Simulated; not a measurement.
With DFT-PBEsol with PAW potentials, Au in the fcc (Cu type) structure (Fm-3m) relaxes to a = 4.082 Å. Au has 12 nearest neighbours from 2.89 Å (cuboctahedral).

Electronic character: metallic (no gap). Gap from PBEsol with spin–orbit coupling: none (metallic).

The bulk modulus is 174 GPa. The relaxed-ion elastic constants in GPa are C11 = 194, C12 = 167, C44 = 35.7. The elastic constants imply a Debye temperature near 148 K. The phonon dispersion is stable (no imaginary branch).

Measured, for comparison: a (Å) 4.062 [static lattice; 0 K; as given in Daniel Mejia-Rodriguez, S. B. Trickey, Physical review. B. (2018), arXiv:1807.09216] against 4.082; B₀ (GPa) 182 [static lattice; 0 K; as given in Daniel Mejia-Rodriguez, S. B. Trickey, Physical review. B. (2018), arXiv:1807.09216] against 174; C11 (GPa) 202 [0 K or low temperature; 0 K; as given in Cristiano Malica, Andrea Dal Corso, Journal of Physics Condensed Matter (2021), arXiv:2109.00459] against 194. The calculation is for a static lattice.

The PBEsol relaxation kept the symmetry of its start. As this level gives no gap, shear constants depend on the k-mesh and smearing (Fermi–Dirac, 0.1 eV here). As this level gives no gap, phonon frequencies hold no LO–TO term and depend on the k-mesh and smearing (Fermi–Dirac, 0.1 eV here). Scalar-relativistic: spin–orbit coupling is off unless named, which matters more the heavier the elements.

Potentials: the earlier of the program's two PAW sets. The files were generated under PBE; for other functionals the program regenerates the frozen cores, and for LDA and PBEsol the local potential too.
